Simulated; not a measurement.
One crystal and one scan (energy against volume) at two levels, PBE (plane waves to 420 eV, PAW, scalar-relativistic) and PBEsol (plane waves to 420 eV, PAW, scalar-relativistic), each from its own relaxed cell and on its own mesh. The cell shown is that of PBE.

Ba (bcc, W type)

```xyz
1
Lattice="-2.5106 2.5106 2.5106 2.5106 -2.5106 2.5106 2.5106 2.5106 -2.5106" Properties=species:S:1:pos:R:3 pbc="T T T"
Ba     0.0000     0.0000     0.0000
```

The volume is varied about the relaxed value V₀ at fixed cell shape. Symmetry pins the atoms to their sites.

E stands for the smeared free energy. Ba was relaxed with its symmetry unable to fall. The relaxation of Ba began in Cmcm and ended in this group. Percentages come from the unrounded values. Both scans cover V/V₀ from 0.900 to 1.100.

```csv
quantity,PBE,PBEsol,PBE − PBEsol
Lattice constant a (Å),5.021,4.881,+0.140 (+2.9 %)
Pressure at the smallest volume (GPa),1.1,1.1,0.0
Energy cost of the largest compression (meV/atom),20,19,+1
Energy cost of the largest expansion (meV/atom),15,15,0
Bulk modulus B₀ (third-order Birch-Murnaghan fit) (GPa),8.8,9.2,-0.4 (-5 %)
Pressure derivative B₀′ (fit),2.9,2.9,0.0
Pressure for 5 % compression (fit) (GPa),0.5,0.5,0.0
```

PBE gives the higher value for: lattice constant a. PBE gives the lower value for: bulk modulus B₀. For the lattice constant a the reference is 4.995 Å (measured, corrected to the static lattice; as given in Gábor I. Csonka, John P. Perdew, Adrienn Ruzsinszky et al., Physical Review B (2009), arXiv:0903.4037): PBE lies nearer. For the bulk modulus B₀ the reference is 9.34 GPa (measured, corrected to the static lattice; as given in H. Levämäki, M. P. J. Punkkinen, K. Kokko et al., Physical Review B (2014), arXiv:1402.3671): within its tolerance of 13.5 % it doesn't tell which level is nearer.  Neither level is exact: the differences show how much the result hangs on the functional.

ΔE (meV/atom), each from the relaxed starting cell of its own level:

```json
[
 {"V/V₀": "0.900", "PBE": "20", "PBEsol": "19"},
 {"V/V₀": "0.920", "PBE": "12", "PBEsol": "12"},
 {"V/V₀": "0.940", "PBE": "7", "PBEsol": "7"},
 {"V/V₀": "0.960", "PBE": "3", "PBEsol": "3"},
 {"V/V₀": "0.980", "PBE": "1", "PBEsol": "1"},
 {"V/V₀": "1.000", "PBE": "0", "PBEsol": "0"},
 {"V/V₀": "1.020", "PBE": "1", "PBEsol": "1"},
 {"V/V₀": "1.040", "PBE": "3", "PBEsol": "3"},
 {"V/V₀": "1.060", "PBE": "6", "PBEsol": "6"},
 {"V/V₀": "1.080", "PBE": "10", "PBEsol": "10"},
 {"V/V₀": "1.100", "PBE": "15", "PBEsol": "15"}
]
```

(Under strain, the slope of the energy per volume gives the stress and its curvature an elastic modulus.)
